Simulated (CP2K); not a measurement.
# CH6Si (methylsilane): revPBE-D3(BJ)/TZV2P-MOLOPT-PBE-GTH (core potential)

What is the energy change on altering one bond length of CH6Si (methylsilane) at revPBE-D3(BJ)/TZV2P-MOLOPT-PBE-GTH (core potential)? 

The calculation is run with CP2K 2026.2.

2 further runs of the same task are left out: 1 that didn't finish, 1 set aside as unsound or not needed.

**The experiment to reproduce.**

NIST CCCBDB quotes, for the gas: dipole moment 0.74 D.

The results are compared with them further down.

## Step 1: The molecule

CH6Si: 8 atoms, total charge 0, spin state singlet. SMILES: `C[SiH3]`. The shape is that of a PBE0-D4/def2-TZVP optimisation.

Bond lengths: C1–Si2 1.871 Å, C1–H3 1.092 Å, C1–H4 1.092 Å, C1–H5 1.092 Å, Si2–H6 1.488 Å, Si2–H7 1.488 Å, Si2–H8 1.488 Å. Some angles: C1–Si2–H6 110.7°, C1–Si2–H7 110.7°, C1–Si2–H8 110.7°, Si2–C1–H3 110.8°, Si2–C1–H4 110.8°, Si2–C1–H5 110.8°, H6–Si2–H7 108.2°, H6–Si2–H8 108.2°, H7–Si2–H8 108.2°, H3–C1–H4 108.1°.

## Step 2: The energy at revPBE-D3(BJ)/TZV2P-MOLOPT-PBE-GTH (core potential)

Input file calc.inp:

```
&FORCE_EVAL
   METHOD QUICKSTEP
   &DFT
      BASIS_SET_FILE_NAME BASIS_MOLOPT_UZH
      POTENTIAL_FILE_NAME POTENTIAL_UZH
      &QS
         METHOD GPW
         EPS_DEFAULT 1.0E-10
      &END
      &MGRID
         CUTOFF 400
         REL_CUTOFF 50
         NGRIDS 4
      &END
      &POISSON
         PERIODIC NONE
         POISSON_SOLVER MULTIPOLE
      &END
      &SCF
         SCF_GUESS ATOMIC
         EPS_SCF 1.0E-06
         MAX_SCF 100
         ADDED_MOS 10
         &DIAGONALIZATION
            ALGORITHM STANDARD
         &END
         &MIXING
            METHOD DIRECT_P_MIXING
            ALPHA 0.4
         &END
      &END
      &XC
         &XC_FUNCTIONAL
            &PBE
               PARAMETRIZATION REVPBE
            &END
         &END
         &VDW_POTENTIAL
            POTENTIAL_TYPE PAIR_POTENTIAL
            &PAIR_POTENTIAL
               TYPE DFTD3(BJ)
               PARAMETER_FILE_NAME dftd3.dat
               REFERENCE_FUNCTIONAL revPBE
               R_CUTOFF 15
            &END
         &END
      &END
      &PRINT
         &MOMENTS
            PERIODIC F
            REFERENCE COM
            MAX_MOMENT 1
         &END
         &MO ON
            ENERGIES T
            OCCUPATION_NUMBERS T
            NDIGITS 6
            &EACH
               QS_SCF 0
            &END
            ADD_LAST NUMERIC
         &END
         &HIRSHFELD OFF
         &END
      &END
   &END
   &SUBSYS
      &CELL
         ABC 9.8 9.9 10.4
         PERIODIC NONE
      &END
      &COORD
         UNIT bohr
         C     -0.3429853     0.4530429    -1.7769095
         Si     0.3069293    -0.4054407     1.5902045
         H     -2.3441486     0.2126131    -2.2215242
         H      0.7473300    -0.7396766    -3.0609784
         H      0.1636503     2.4202100    -2.1426849
         H     -1.1810032     1.2211788     3.3361036
         H      3.0340687    -0.0756079     2.1918366
         H     -0.3838223    -3.0863196     2.0839522
      &END
      &TOPOLOGY
         &CENTER_COORDINATES
         &END
      &END
      &KIND C
         BASIS_SET TZV2P-MOLOPT-PBE-GTH-q4
         POTENTIAL GTH-PBE-q4
      &END
      &KIND Si
         BASIS_SET TZV2P-MOLOPT-PBE-GTH-q4
         POTENTIAL GTH-PBE-q4
      &END
      &KIND H
         BASIS_SET TZV2P-MOLOPT-PBE-GTH-q1
         POTENTIAL GTH-PBE-q1
      &END
   &END
&END
&GLOBAL
   PROJECT calc
   RUN_TYPE ENERGY
   PRINT_LEVEL MEDIUM
&END
```

The run is started by

```
$ OMP_NUM_THREADS=1 cp2k.psmp calc.inp > calc.out
```

Log:

```text
CP2K| version string:                                       CP2K version 2026.2
[...]
 GLOBAL| Method name                                                        CP2K
[...]
 GLOBAL| Run type                                                         ENERGY
[...]
 DFT| Spin restricted Kohn-Sham (RKS) calculation                            RKS
 DFT| Multiplicity                                                             1
[...]
 DFT| Charge                                                                   0
[...]
 FUNCTIONAL| PBE:
[...]
 QS| Method:                                                                 GPW
[...]
 QS| Density cutoff [a.u.]:                                                200.0
[...]
 QS| Relative density cutoff [a.u.]:                                        25.0
[...]
                             - Atoms:                                          8
[...]
                             - Spherical basis functions:                    142
[...]
 Number of electrons:                                                         14
[...]
     1 P_Mix/Diag. 0.40E+00    0.9     0.80486123       -12.6872739678 -1.27E+01
[...]
    14 DIIS/Diag.  0.29E-06    1.0     0.00000027       -13.2150326075 -4.11E-12
  *** SCF run converged in    14 steps ***
[...]
  Overlap energy of the core charge distribution:               0.00000093505967
  Self energy of the core charge distribution:                -32.02793269167362
  Core Hamiltonian energy:                                      9.37826512330602
  Hartree energy:                                              14.56798059350215
  Exchange-correlation energy:                                 -5.12249919227359
  Dispersion energy:                                           -0.01084737541370
  Total energy:                                               -13.21503260749306
[...]
                     Mulliken Population Analysis
 #  Atom  Element  Kind  Atomic population                           Net charge
       1     C        1          4.048822                             -0.048822
       2     Si       2          3.652847                              0.347153
       3     H        3          0.999992                              0.000008
       4     H        3          1.000023                             -0.000023
       5     H        3          1.000391                             -0.000391
       6     H        3          1.099505                             -0.099505
       7     H        3          1.099187                             -0.099187
       8     H        3          1.099233                             -0.099233
 # Total charge                             14.000000                  0.000000
[...]
  Dipole moment [Debye]
    X= -0.1590224E+00 Y=  0.2108999E+00 Z= -0.8323098E+00  Total=      0.8732162
 ENERGY| Total FORCE_EVAL ( QS ) energy [hartree]            -13.215032607493063
[...]
```

It took 15 s on 1 thread of Arm Neoverse V2, shared host; peak memory 0.77 GiB.

## Step 3: The distorted shape at the same level

Input file molecule.xyz:

```xyz
8

C     -0.456629     0.603163    -2.365704
Si     0.162420    -0.214550     0.841500
H     -1.515599     0.475933    -2.600984
H      0.120341    -0.027997    -3.045204
H     -0.188529     1.644143    -2.559264
H     -0.624960     0.646220     1.765390
H      1.605560    -0.040010     1.159870
H     -0.203110    -1.633210     1.102780
```

Input file run.inp:

```
&GLOBAL
  PROJECT_NAME run
  RUN_TYPE ENERGY
  PRINT_LEVEL MEDIUM
&END GLOBAL

&FORCE_EVAL
  METHOD QUICKSTEP
  &DFT
    BASIS_SET_FILE_NAME BASIS_MOLOPT_UZH
    POTENTIAL_FILE_NAME POTENTIAL_UZH
    &QS
      METHOD GPW
      EPS_DEFAULT 1.0E-10
    &END QS
    # plane-wave cutoff in Ry
    &MGRID
      CUTOFF 400
      REL_CUTOFF 50
      NGRIDS 4
    &END MGRID
    # isolated system
    &POISSON
      PERIODIC NONE
      POISSON_SOLVER MULTIPOLE
    &END POISSON
    # SCF settings
    &SCF
      SCF_GUESS ATOMIC
      EPS_SCF 1.0E-06
      MAX_SCF 40
      &OT
        MINIMIZER CG
        PRECONDITIONER FULL_SINGLE_INVERSE
      &END OT
      &OUTER_SCF
        EPS_SCF 1.0E-06
        MAX_SCF 10
      &END OUTER_SCF
    &END SCF
    &XC
      &XC_FUNCTIONAL
        &PBE
          PARAMETRIZATION REVPBE
        &END PBE
      &END XC_FUNCTIONAL
      &VDW_POTENTIAL
        POTENTIAL_TYPE PAIR_POTENTIAL
        &PAIR_POTENTIAL
          TYPE DFTD3(BJ)
          PARAMETER_FILE_NAME dftd3.dat
          REFERENCE_FUNCTIONAL revPBE
          R_CUTOFF 15
        &END PAIR_POTENTIAL
      &END VDW_POTENTIAL
    &END XC
    # extra output
    &PRINT
      &MOMENTS
        PERIODIC F
        REFERENCE COM
        MAX_MOMENT 1
      &END MOMENTS
      &MO_CUBES
        NLUMO 3
        NHOMO -1
        WRITE_CUBE F
      &END MO_CUBES
      &HIRSHFELD OFF
      &END HIRSHFELD
    &END PRINT
  &END DFT
  # atoms, cell and kinds
  &SUBSYS
    &CELL
      ABC 10.1 10.3 11.8
      PERIODIC NONE
    &END CELL
    &TOPOLOGY
      COORD_FILE_NAME molecule.xyz
      COORD_FILE_FORMAT XYZ
      &CENTER_COORDINATES
      &END CENTER_COORDINATES
    &END TOPOLOGY
    &KIND C
      BASIS_SET TZV2P-MOLOPT-PBE-GTH-q4
      POTENTIAL GTH-PBE-q4
    &END KIND
    &KIND Si
      BASIS_SET TZV2P-MOLOPT-PBE-GTH-q4
      POTENTIAL GTH-PBE-q4
    &END KIND
    &KIND H
      BASIS_SET TZV2P-MOLOPT-PBE-GTH-q1
      POTENTIAL GTH-PBE-q1
    &END KIND
  &END SUBSYS
&END FORCE_EVAL
```

The run is started by

```
$ OMP_NUM_THREADS=1 cp2k.psmp -i run.inp > run.out 2>&1
```

Log, cut to the lines that bear on the results:

```text
CP2K| version string:                                       CP2K version 2026.2
[...]
 GLOBAL| Method name                                                        CP2K
[...]
 GLOBAL| Run type                                                         ENERGY
[...]
 DFT| Spin restricted Kohn-Sham (RKS) calculation                            RKS
 DFT| Multiplicity                                                             1
[...]
 DFT| Charge                                                                   0
[...]
 FUNCTIONAL| PBE:
[...]
 QS| Method:                                                                 GPW
[...]
 QS| Density cutoff [a.u.]:                                                200.0
[...]
 QS| Relative density cutoff [a.u.]:                                        25.0
[...]
                             - Atoms:                                          8
[...]
                             - Spherical basis functions:                    142
[...]
 Number of electrons:                                                         14
[...]
     1 OT CG       0.80E-01    1.3     0.09019439       -12.3850897112 -1.24E+01
[...]
    19 OT CG       0.79E-01    1.4     0.00000078       -13.0797258173 -1.77E-10
  *** SCF run converged in    19 steps ***
[...]
  Overlap energy of the core charge distribution:               0.00000093419093
  Self energy of the core charge distribution:                -32.02793269167362
  Core Hamiltonian energy:                                      9.04700590761454
  Hartree energy:                                              14.85879624347438
  Exchange-correlation energy:                                 -4.94899675510882
  Dispersion energy:                                           -0.00859945581777
  Total energy:                                               -13.07972581732036
[...]
                     Mulliken Population Analysis
 #  Atom  Element  Kind  Atomic population                           Net charge
       1     C        1          4.162982                             -0.162982
       2     Si       2          3.686475                              0.313525
       3     H        3          0.988713                              0.011287
[...]
  Dipole moment [Debye]
    X=  0.3558274E-01 Y= -0.4562068E-01 Z=  0.1628302E+00  Total=      0.1728035
[...]
 HOMO - LUMO gap [eV] :    1.900808
 ENERGY| Total FORCE_EVAL ( QS ) energy [hartree]            -13.079725817320364
[...]
```

It took 43 s on 1 thread of Arm Neoverse V2, shared host; peak memory 0.91 GiB.

## Step 4: Outcome

At revPBE-D3(BJ)/TZV2P-MOLOPT-PBE-GTH (core potential):

```
                                                          quantity          value
                                         first shape: total energy   -13.21503 Eh
                                        first shape: dipole moment         0.87 D
                                          first shape: HOMO energy       -7.86 eV
                                          first shape: LUMO energy        0.02 eV
                                        first shape: HOMO–LUMO gap        7.88 eV
                                    first shape: dispersion energy  -28.48 kJ/mol
                                     distorted shape: total energy   -13.07973 Eh
                                    distorted shape: dipole moment         0.17 D
                                      distorted shape: HOMO energy       -5.63 eV
                                      distorted shape: LUMO energy       -3.73 eV
                                    distorted shape: HOMO–LUMO gap        1.90 eV
                                distorted shape: dispersion energy  -22.58 kJ/mol
energy change with the C1–Si2 bond stretched from 1.871 to 3.367 Å       3.682 eV
```

What this shows: One bond (distorted shape) is far stretched, which a spin-restricted single reference describes badly; a broken-symmetry solution may lie lower. With the C1–Si2 bond stretched from 1.871 to 3.367 Å the energy rises by 3.68 eV (85 kcal/mol). The first shape isn't relaxed at this level, so the change isn't measured from a minimum. A restricted reference can't describe the breaking bond well at this length. Experiment gives 0.74 D for the dipole moment (NIST CCCBDB), so the computed value is 0.13 D (18 %) too high.
